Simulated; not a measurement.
# C2H (doublet): from Hartree-Fock to the top rungs at distance C1–H3 = 0.978 Å, 6-31G

How much of the correlation energy of C2H (doublet) does each wave-function method recover here?

Computed with an electronic-structure code, Gaussian basis. Level: 6-31G, core rule «outside noble gas», up to 2 orbitals frozen.

The runs, in order: UHF; CCSD(T) on ROHF; CCSD(T) on UHF; BCCD(T) on ROHF; CISD; CCSDT(Q) on ROHF; CCSDT(Q) on UHF; CCSDTQ on ROHF; CASSCF and MRCISD+Q, 3 electrons in 3 orbitals; CASSCF and NEVPT2, 3 electrons in 3 orbitals; CASSCF and MRCISD+Q, 9 electrons in 9 orbitals; CASSCF and MRCISD+Q(relaxed), 9 electrons in 9 orbitals; CASSCF and NEVPT2, 9 electrons in 9 orbitals; Full CI.

22 further runs of the same task are left out: 1 for a mislabelled method, 18 that didn't finish, 3 set aside as unsound or not needed.

### Step 1. The system

The geometry derives from a PBE0/def2-TZVP stationary point (not a proven minimum). One bond is set to the value named and the two fragments are kept rigid.

3 atoms, charge 0, spin multiplicity 2.

Atoms are counted from 1 here; the program's logs count them from 0.

Bond lengths: C1–C2 1.200 Å, C1–H3 0.978 Å. Angles: C2–C1–H3 180.0°.

In the tables R marks a restricted open-shell determinant and U an unrestricted one; 'pair' is the active space of 3 electrons in 3 orbitals; 'valence' is the active space of 9 electrons in 9 orbitals; energies count from the table's Hartree-Fock row.

### Step 2. UHF

in.yaml

```yaml
crystal:
  periodic: [false, false, false]
  atoms:
    - {symbol: C, position_ang: [0.000000, 0.000000, 0.074072]}
    - {symbol: C, position_ang: [0.000000, 0.000000, -1.126144]}
    - {symbol: H, position_ang: [0.000000, 0.000000, 1.052072]}
basis:
  gaussian: {orbitals: 6-31G}
magnetization: {spin_polarized: true, initial_magnetization: 1}
hamiltonian: {xc: hf}
output: {orbitals: {seedname: orbitals}}
```

Launch:

```
$ dft run in.yaml --threads 1 --pin off --events-out ev --progress --plain --max-ram 2393MiB
```

What it wrote:

```text
Functional definition: HF
  name "HF"
  cite "Fock, Z. Phys. 61, 126 (1930) doi:10.1007/BF01340294"
  parent pbe
  exchange = exact_x
  correlation = 0
286 factors; integrals over basis functions are off by at most 2.2e-4 eV
mean field evaluation 1: about -2069.4887 eV, gradient 1.2e1 eV
mean field evaluation 2: about -2069.4995 eV, gradient 1.2e1 eV
mean field evaluation 4: about -2070.8525 eV, gradient 3.3e0 eV
mean field evaluation 8: about -2071.3667 eV, gradient 4.1e-1 eV
mean field evaluation 16: about -2071.3741 eV, gradient 1.2e-5 eV
mean field evaluation 32: about -2070.4191 eV, gradient 3.7e-2 eV
mean field -2071.37412170 eV, -76.1215949446 hartree, gradient 1.2e-5 eV, S^2 1.198663; 2 other end points of the search recorded, 0 dependent functions left out
reference -2071.37412170 eV, -76.1215949446 hartree; 7, 6 occupied and 13, 14 virtual orbitals, 286 factors
Total energy: -2071.37412170 eV, -76.1215949446 hartree
```

It took 0.6 s on 1 thread of Arm Neoverse V2, shared host.

From the report: ⟨S²⟩ of the determinant 1.199 (pure doublet: 0.75).

### Step 3. CCSD(T) on ROHF

Changes to in.yaml since step 2:

```diff
@@ -8,4 +8,4 @@
   gaussian: {orbitals: 6-31G}
-magnetization: {spin_polarized: true, initial_magnetization: 1}
-hamiltonian: {xc: hf}
-output: {orbitals: {seedname: orbitals}}
+magnetization: {spin_polarized: false, initial_magnetization: 1}
+correlation: {method: ccsd_t, electrons: outside_noble_gas}
+output: {forces: true}
```

The command is unchanged.

What it wrote, shortened:

```text
Functional definition: HF
  name "HF"
  cite "Fock, Z. Phys. 61, 126 (1930) doi:10.1007/BF01340294"
  parent pbe
[...]
286 factors; integrals over basis functions are off by at most 2.2e-4 eV
[...]
mean field -2070.84941032 eV, -76.1023121570 hartree, gradient 1.8e-6 eV, S^2 0.750000; 6 other end points of the search recorded, 0 dependent functions left out
[...]
determinant -2070.84941032 eV, -76.1023121570 hartree, with singles and doubles -2075.83866665 eV, -76.2856639453 hartree
determinant -2070.38784189 eV, -76.0853498303 hartree, with singles and doubles -2074.46180140 eV, -76.2350650809 hartree
2 core orbitals not correlated: weight in the atoms' cores, before any rotation towards them, 1.000 or more for the frozen orbitals, at most 0.000 for the correlated occupied ones
reference -2070.84941032 eV, -76.1023121570 hartree; 5, 4 occupied and 13, 14 virtual orbitals, 286 factors
second order -4.44702207 eV of doubles, -0.04896690 eV of singles
cycle   1  -4.99007834 eV  change   -8.2e-4 eV  update   2.3e-3
[...]
cycle   9  -4.99404816 eV  change    3.4e-7 eV  update   6.7e-7
perturbative correction -0.15254571 eV, -0.0056059516 hartree
[...]
Total energy: -2075.99600419 eV, -76.2914459934 hartree
Atom 0 at     0.000000     0.000000     0.074072 Å, force     0.000000    -0.000000    -1.046485 eV/Å
Atom 1 at     0.000000     0.000000    -1.126144 Å, force    -0.000000    -0.000000    -3.906948 eV/Å
Atom 2 at     0.000000     0.000000     1.052072 Å, force    -0.000000    -0.000000     4.953434 eV/Å
Dipole moment:     0.000000     0.000000     0.125212 e Å
```

Run time: 0.54 s. Hardware: 1 thread of Arm Neoverse V2, shared host.

From the report: correlation -5.1466 eV; T1 0.030; largest double amplitude 0.12.

### Step 4. CCSD(T) on UHF

Changes to in.yaml since step 3:

```diff
@@ -8,3 +8,3 @@
   gaussian: {orbitals: 6-31G}
-magnetization: {spin_polarized: false, initial_magnetization: 1}
+magnetization: {spin_polarized: true, initial_magnetization: 1}
 correlation: {method: ccsd_t, electrons: outside_noble_gas}
```

Launched as before.

What it wrote, shortened:

```text
Functional definition: HF
  name "HF"
  cite "Fock, Z. Phys. 61, 126 (1930) doi:10.1007/BF01340294"
  parent pbe
[...]
286 factors; integrals over basis functions are off by at most 2.2e-4 eV
[...]
mean field -2071.37412170 eV, -76.1215949446 hartree, gradient 2.9e-6 eV, S^2 1.198663; 7 other end points of the search recorded, 0 dependent functions left out
determinant -2071.37412170 eV, -76.1215949446 hartree, with singles and doubles -2075.83360365 eV, -76.2854778837 hartree
determinant -2070.41909715 eV, -76.0864984397 hartree, with singles and doubles -2074.46340223 eV, -76.2351239102 hartree
2 core orbitals not correlated: weight in the atoms' cores, before any rotation towards them, 1.000 or more for the frozen orbitals, at most 0.000 for the correlated occupied ones
reference -2071.37412170 eV, -76.1215949446 hartree; 5, 4 occupied and 13, 14 virtual orbitals, 286 factors
second order -3.44909649 eV of doubles, -0.00000000 eV of singles
cycle   1  -4.46006664 eV  change   -5.8e-4 eV  update   3.5e-3
[...]
cycle   9  -4.47175598 eV  change    2.1e-6 eV  update   1.4e-6
perturbative correction -0.13176763 eV, -0.0048423711 hartree
[...]
Total energy: -2075.97764531 eV, -76.2907713168 hartree
Atom 0 at     0.000000     0.000000     0.074072 Å, force    -0.000000     0.000000    -1.227868 eV/Å
Atom 1 at     0.000000     0.000000    -1.126144 Å, force    -0.000000     0.000000    -3.711753 eV/Å
Atom 2 at     0.000000     0.000000     1.052072 Å, force    -0.000000     0.000000     4.939621 eV/Å
Dipole moment:     0.000000    -0.000000     0.126456 e Å
```

Run time: 0.63 s. Hardware: 1 thread of Arm Neoverse V2, shared host.

From the report: ⟨S²⟩ of the determinant 1.199 (pure doublet: 0.75); correlation -4.6035 eV; T1 0.068; largest double amplitude 0.12.

### Step 5. BCCD(T) on ROHF

Changes to in.yaml since step 4:

```diff
@@ -8,4 +8,3 @@
   gaussian: {orbitals: 6-31G}
-magnetization: {spin_polarized: true, initial_magnetization: 1}
-correlation: {method: ccsd_t, electrons: outside_noble_gas}
-output: {forces: true}
+magnetization: {spin_polarized: false, initial_magnetization: 1}
+correlation: {method: bccd_t, electrons: outside_noble_gas}
```

The command is unchanged.

What it wrote, shortened:

```text
Functional definition: HF
  name "HF"
  cite "Fock, Z. Phys. 61, 126 (1930) doi:10.1007/BF01340294"
  parent pbe
[...]
286 factors; integrals over basis functions are off by at most 2.2e-4 eV
[...]
mean field -2070.84941032 eV, -76.1023121570 hartree, gradient 1.8e-6 eV, S^2 0.750000; 6 other end points of the search recorded, 0 dependent functions left out
[...]
determinant -2070.84941032 eV, -76.1023121570 hartree, with singles and doubles -2075.83866665 eV, -76.2856639453 hartree
determinant -2070.38784189 eV, -76.0853498303 hartree, with singles and doubles -2074.46180140 eV, -76.2350650809 hartree
2 core orbitals not correlated: weight in the atoms' cores, before any rotation towards them, 1.000 or more for the frozen orbitals, at most 0.000 for the correlated occupied ones
reference -2070.84941032 eV, -76.1023121570 hartree; 5, 4 occupied and 13, 14 virtual orbitals, 286 factors
second order -4.44702207 eV of doubles, -0.04896690 eV of singles
cycle   1  -4.97757352 eV  change    1.2e-2 eV  update   8.7e-3
[...]
cycle  11  -4.98215482 eV  change    6.5e-6 eV  update   2.1e-6
perturbative correction -0.16221590 eV, -0.0059613244 hartree
Total energy: -2075.99378103 eV, -76.2913642939 hartree
```

Run time: 0.69 s. Hardware: 1 thread of Arm Neoverse V2, shared host.

From the report: correlation -5.1444 eV; largest double amplitude 0.12.

### Step 6. CISD

Changes to in.yaml since step 5:

```diff
@@ -9,2 +9,2 @@
 magnetization: {spin_polarized: false, initial_magnetization: 1}
-correlation: {method: bccd_t, electrons: outside_noble_gas}
+correlation: {active_space: {ras: {orbitals: [4, 1, 13], electrons: 9, max_holes: 2, max_particles: 2}, fixed_orbitals: true}}
```

Same command.

What it wrote:

```text
Functional definition: HF
  name "HF"
  cite "Fock, Z. Phys. 61, 126 (1930) doi:10.1007/BF01340294"
  parent pbe
  exchange = exact_x
  correlation = 0
286 factors; integrals over basis functions are off by at most 2.2e-4 eV
mean field evaluation 1: about -2069.4579 eV, gradient 1.5e1 eV
mean field evaluation 2: about -2069.4686 eV, gradient 1.5e1 eV
mean field evaluation 4: about -2070.8003 eV, gradient 3.2e0 eV
mean field evaluation 8: about -2070.8494 eV, gradient 3.2e-2 eV
mean field evaluation 16: about -2070.3878 eV, gradient 5.9e-2 eV
mean field -2070.84941032 eV, -76.1023121570 hartree, gradient 1.8e-6 eV, S^2 0.750000; 6 other end points of the search recorded, 0 dependent functions left out
reference -2070.84941032 eV, -76.1023121570 hartree; 7, 6 occupied and 13, 14 virtual orbitals, 286 factors
state -2075.47519499 eV, -76.2723066084 hartree
Total energy: -2075.47519499 eV, -76.2723066084 hartree
```

It took 0.54 s on 1 thread of Arm Neoverse V2, shared host.

From the report: 2,084 determinants.

### Step 7. CCSDT(Q) on ROHF

Changes to in.yaml since step 6:

```diff
@@ -9,2 +9,2 @@
 magnetization: {spin_polarized: false, initial_magnetization: 1}
-correlation: {active_space: {ras: {orbitals: [4, 1, 13], electrons: 9, max_holes: 2, max_particles: 2}, fixed_orbitals: true}}
+correlation: {method: ccsdt_q, electrons: outside_noble_gas}
```

The command is unchanged.

What it wrote, shortened:

```text
Functional definition: HF
  name "HF"
  cite "Fock, Z. Phys. 61, 126 (1930) doi:10.1007/BF01340294"
  parent pbe
[...]
444 factors; integrals over basis functions are off by at most 3.7e-8 eV
[...]
mean field -2070.84956237 eV, -76.1023177447 hartree, gradient 1.8e-6 eV, S^2 0.750000; 6 other end points of the search recorded, 0 dependent functions left out
[...]
determinant -2070.84956237 eV, -76.1023177447 hartree, with singles and doubles -2075.83879566 eV, -76.2856686863 hartree
determinant -2070.38796121 eV, -76.0853542152 hartree, with singles and doubles -2074.46191385 eV, -76.2350692131 hartree
2 core orbitals not correlated: weight in the atoms' cores, before any rotation towards them, 1.000 or more for the frozen orbitals, at most 0.000 for the correlated occupied ones
reference -2070.84956237 eV, -76.1023177447 hartree; 5, 4 occupied and 13, 14 virtual orbitals, 444 factors
second order -4.44705776 eV of doubles, -0.04896724 eV of singles
cycle   1  -4.59781136 eV  change   -9.8e-2 eV  update   8.2e-2
[...]
cycle  16  -5.15696369 eV  change    9.0e-7 eV  update   7.8e-7
perturbative correction -0.02807803 eV, -0.0010318486 hartree
Total energy: -2076.03460409 eV, -76.2928645135 hartree
```

Run time: 3.3 s. Hardware: 1 thread of Arm Neoverse V2, shared host.

From the report: correlation -5.1850 eV; T1 0.028; largest double amplitude 0.12.

### Step 8. CCSDT(Q) on UHF

Changes to in.yaml since step 7:

```diff
@@ -8,3 +8,3 @@
   gaussian: {orbitals: 6-31G}
-magnetization: {spin_polarized: false, initial_magnetization: 1}
+magnetization: {spin_polarized: true, initial_magnetization: 1}
 correlation: {method: ccsdt_q, electrons: outside_noble_gas}
```

Same command.

What it wrote, shortened:

```text
Functional definition: HF
  name "HF"
  cite "Fock, Z. Phys. 61, 126 (1930) doi:10.1007/BF01340294"
  parent pbe
[...]
444 factors; integrals over basis functions are off by at most 3.7e-8 eV
[...]
mean field -2071.37425448 eV, -76.1215998242 hartree, gradient 2.8e-6 eV, S^2 1.198644; 7 other end points of the search recorded, 0 dependent functions left out
determinant -2071.37425448 eV, -76.1215998242 hartree, with singles and doubles -2075.83373349 eV, -76.2854826552 hartree
determinant -2070.41921505 eV, -76.0865027726 hartree, with singles and doubles -2074.46351493 eV, -76.2351280519 hartree
2 core orbitals not correlated: weight in the atoms' cores, before any rotation towards them, 1.000 or more for the frozen orbitals, at most 0.000 for the correlated occupied ones
reference -2071.37425448 eV, -76.1215998242 hartree; 5, 4 occupied and 13, 14 virtual orbitals, 444 factors
second order -3.44915872 eV of doubles, -0.00000000 eV of singles
cycle   1  -3.72244818 eV  change   -2.7e-1 eV  update   9.5e-2
[...]
cycle  18  -4.63134151 eV  change    8.5e-7 eV  update   2.2e-7
perturbative correction -0.02285492 eV, -0.0008399027 hartree
Total energy: -2076.02845090 eV, -76.2926383880 hartree
```

It took 2.9 s on 1 thread of Arm Neoverse V2, shared host.

From the report: ⟨S²⟩ of the determinant 1.199 (pure doublet: 0.75); correlation -4.6542 eV; T1 0.069; largest double amplitude 0.13.

### Step 9. CCSDTQ on ROHF

Changes to in.yaml since step 8:

```diff
@@ -8,3 +8,3 @@
   gaussian: {orbitals: 6-31G}
-magnetization: {spin_polarized: true, initial_magnetization: 1}
-correlation: {method: ccsdt_q, electrons: outside_noble_gas}
+magnetization: {spin_polarized: false, initial_magnetization: 1}
+correlation: {method: ccsdtq, electrons: outside_noble_gas}
```

The command is unchanged.

What it wrote, shortened:

```text
Functional definition: HF
  name "HF"
  cite "Fock, Z. Phys. 61, 126 (1930) doi:10.1007/BF01340294"
  parent pbe
[...]
444 factors; integrals over basis functions are off by at most 3.7e-8 eV
[...]
mean field -2070.84956237 eV, -76.1023177447 hartree, gradient 1.8e-6 eV, S^2 0.750000; 6 other end points of the search recorded, 0 dependent functions left out
[...]
determinant -2070.84956237 eV, -76.1023177447 hartree, with singles and doubles -2075.83879566 eV, -76.2856686863 hartree
determinant -2070.38796121 eV, -76.0853542152 hartree, with singles and doubles -2074.46191385 eV, -76.2350692131 hartree
2 core orbitals not correlated: weight in the atoms' cores, before any rotation towards them, 1.000 or more for the frozen orbitals, at most 0.000 for the correlated occupied ones
reference -2070.84956237 eV, -76.1023177447 hartree; 5, 4 occupied and 13, 14 virtual orbitals, 444 factors
second order -4.44705776 eV of doubles, -0.04896724 eV of singles
cycle   1  -4.59781136 eV  change   -9.8e-2 eV  update   8.3e-2
[...]
cycle  20  -5.18302176 eV  change   -3.2e-7 eV  update   1.8e-7
Total energy: -2076.03258413 eV, -76.2927902814 hartree
```

It took 30 s on 1 thread of Arm Neoverse V2, shared host; peak memory 0.32 GiB.

From the report: correlation -5.1830 eV; T1 0.028; largest double amplitude 0.12.

### Step 10. CASSCF and MRCISD+Q, 3 electrons in 3 orbitals

Changes to in.yaml since step 9:

```diff
@@ -9,2 +9,2 @@
 magnetization: {spin_polarized: false, initial_magnetization: 1}
-correlation: {method: ccsdtq, electrons: outside_noble_gas}
+correlation: {method: fic_mrcisd_q, electrons: outside_noble_gas, active_space: {window: {electrons: 3, orbitals: 3}}}
```

Same command.

What it wrote, shortened:

```text
Functional definition: HF
  name "HF"
  cite "Fock, Z. Phys. 61, 126 (1930) doi:10.1007/BF01340294"
  parent pbe
[...]
286 factors; integrals over basis functions are off by at most 2.2e-4 eV
[...]
mean field -2070.84941032 eV, -76.1023121570 hartree, gradient 1.8e-6 eV, S^2 0.750000; 6 other end points of the search recorded, 0 dependent functions left out
reference -2070.84941032 eV, -76.1023121570 hartree; 7, 6 occupied and 13, 14 virtual orbitals, 286 factors
state -2071.71951031 eV, -76.1342877421 hartree
contracted CI cycle   1: correlation 0.00000000 eV, 0.0000000000 hartree, residual 1.56e1 eV
contracted CI cycle   2: correlation -3.66411794 eV, -0.1346538508 hartree, residual 3.30e0 eV
contracted CI cycle   3: correlation -3.89028086 eV, -0.1429651845 hartree, residual 1.04e0 eV
contracted CI cycle   4: correlation -3.91539221 eV, -0.1438880098 hartree, residual 3.16e-1 eV
[...]
contracted CI cycle   2: correlation -3.15349134 eV, -0.1158886691 hartree, residual 2.75e0 eV
contracted CI cycle   3: correlation -3.29852145 eV, -0.1212184276 hartree, residual 7.78e-1 eV
contracted CI cycle   4: correlation -3.31161533 eV, -0.1216996188 hartree, residual 2.17e-1 eV
contracted CI cycle   5: correlation -3.31273487 eV, -0.1217407610 hartree, residual 7.32e-2 eV
contracted CI cycle   6: correlation -3.31285609 eV, -0.1217452158 hartree, residual 2.75e-2 eV
contracted CI cycle   7: correlation -3.31287225 eV, -0.1217458097 hartree, residual 9.27e-3 eV
contracted CI cycle   8: correlation -3.31287417 eV, -0.1217458803 hartree, residual 2.86e-3 eV
contracted CI cycle   9: correlation -3.31287435 eV, -0.1217458867 hartree, residual 9.22e-4 eV
state -2071.02761158 eV, -76.1088609325 hartree; corrected -2074.55931926 eV, -76.2386487959 hartree
state -2071.71951031 eV, -76.1342877421 hartree; corrected -2075.98651318 eV, -76.2910972053 hartree
Total energy: -2075.98651318 eV, -76.2910972053 hartree
```

It took 0.57 s on 1 thread of Arm Neoverse V2, shared host.

From the report: 5 determinants; active occupations 1.91, 1.00, 0.09.

### Step 11. CASSCF and NEVPT2, 3 electrons in 3 orbitals

Changes to in.yaml since step 10:

```diff
@@ -9,2 +9,2 @@
 magnetization: {spin_polarized: false, initial_magnetization: 1}
-correlation: {method: fic_mrcisd_q, electrons: outside_noble_gas, active_space: {window: {electrons: 3, orbitals: 3}}}
+correlation: {method: sc_nevpt2, electrons: outside_noble_gas, active_space: {window: {electrons: 3, orbitals: 3}}}
```

Same command.

What it wrote, shortened:

```text
Functional definition: HF
  name "HF"
  cite "Fock, Z. Phys. 61, 126 (1930) doi:10.1007/BF01340294"
  parent pbe
[...]
286 factors; integrals over basis functions are off by at most 2.2e-4 eV
[...]
mean field -2070.84941032 eV, -76.1023121570 hartree, gradient 1.8e-6 eV, S^2 0.750000; 6 other end points of the search recorded, 0 dependent functions left out
reference -2070.84941032 eV, -76.1023121570 hartree; 7, 6 occupied and 13, 14 virtual orbitals, 286 factors
state -2071.71951031 eV, -76.1342877421 hartree
state -2071.71951031 eV, -76.1342877421 hartree; corrected -2075.43802957 eV, -76.2709408043 hartree
state -2071.02761158 eV, -76.1088609325 hartree
state -2071.02761158 eV, -76.1088609325 hartree; corrected -2073.94168236 eV, -76.2159510586 hartree
state -2071.71951031 eV, -76.1342877421 hartree; corrected -2075.43802957 eV, -76.2709408043 hartree
Total energy: -2075.43802957 eV, -76.2709408043 hartree
```

Wall time 0.27 s (1 thread of Arm Neoverse V2, shared host).

From the report: 5 determinants; active occupations 1.91, 1.00, 0.09.

### Step 12. CASSCF and MRCISD+Q, 9 electrons in 9 orbitals

Changes to in.yaml since step 11:

```diff
@@ -9,2 +9,2 @@
 magnetization: {spin_polarized: false, initial_magnetization: 1}
-correlation: {method: sc_nevpt2, electrons: outside_noble_gas, active_space: {window: {electrons: 3, orbitals: 3}}}
+correlation: {method: fic_mrcisd_q, electrons: outside_noble_gas, active_space: {window: {electrons: 9, orbitals: 9}, shells: [{species: C, l: s, shell: 2}, {species: C, l: p, shell: 2}, {species: H, l: s, shell: 1}]}}
```

Same command.

What it wrote, shortened:

```text
Functional definition: HF
  name "HF"
  cite "Fock, Z. Phys. 61, 126 (1930) doi:10.1007/BF01340294"
  parent pbe
[...]
444 factors; integrals over basis functions are off by at most 3.7e-8 eV
[...]
mean field -2070.84956237 eV, -76.1023177447 hartree, gradient 1.8e-6 eV, S^2 0.750000; 6 other end points of the search recorded, 0 dependent functions left out
reference -2070.84956237 eV, -76.1023177447 hartree; 7, 6 occupied and 13, 14 virtual orbitals, 444 factors
state -2074.76528080 eV, -76.2462177429 hartree
contracted CI cycle   1: correlation 0.00000000 eV, 0.0000000000 hartree, residual 8.70e0 eV
contracted CI cycle   2: correlation -1.18398767 eV, -0.0435107442 hartree, residual 1.80e0 eV
contracted CI cycle   3: correlation -1.22947145 eV, -0.0451822424 hartree, residual 3.61e-1 eV
contracted CI cycle   4: correlation -1.23147339 eV, -0.0452558125 hartree, residual 7.70e-2 eV
contracted CI cycle   5: correlation -1.23155572 eV, -0.0452588378 hartree, residual 1.64e-2 eV
contracted CI cycle   6: correlation -1.23155942 eV, -0.0452589738 hartree, residual 3.35e-3 eV
contracted CI cycle   7: correlation -1.23155956 eV, -0.0452589792 hartree, residual 7.46e-4 eV
state -2074.76528080 eV, -76.2462177429 hartree; corrected -2076.02396293 eV, -76.2924734582 hartree
Total energy: -2076.02396293 eV, -76.2924734582 hartree
Checks for a lower state left out: starts, orbital_swaps
```

Wall time 4.4 s (1 thread of Arm Neoverse V2, shared host); peak memory 0.32 GiB.

From the report: 4,076 determinants; active occupations 1.98, 1.98, 1.91, 1.91, 1.00, 0.09, 0.09, 0.02, 0.01.

(Part 1 of 2 ends here.)
